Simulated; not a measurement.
LiTaO$_{3}$ (R3c): measured values beside static-lattice DFT from the program (plane waves, PAW), each functional on its own relaxed cell.

Basis and source of the measured values:
- gap: experimental column, as cited; temperature not stated; as given in arXiv:1204.4024
- ΔH_f: room temperature; 298 K; as given in Amanda Wang, Ryan Kingsbury, Matthew McDermott et al., Scientific Reports (2021), doi:10.1038/s41598-021-94550-5

| quantity | measured | PBE |
|---|---|---|
| gap (eV) | 3.93 | (withheld) |
| ΔH_f (eV/atom) | -2.94 | (withheld) |

Some entries are withheld; supply them.


- gap (eV), PBE: 3.79
- ΔH_f (eV/atom), PBE: -2.70

Where the basis is not the static lattice, differences also hold thermal and zero-point effects, which the calculations leave out.

The cell was relaxed under the symmetry of its start. Rows with no word on spin ran without spin polarisation. Spin–orbit coupling is left out wherever it is not named.

Potentials: the earlier of the program's two PAW sets.

The program is a plane-wave DFT code.

Formation energies count from the lowest solids of the elements computed at the same level, not from gases.
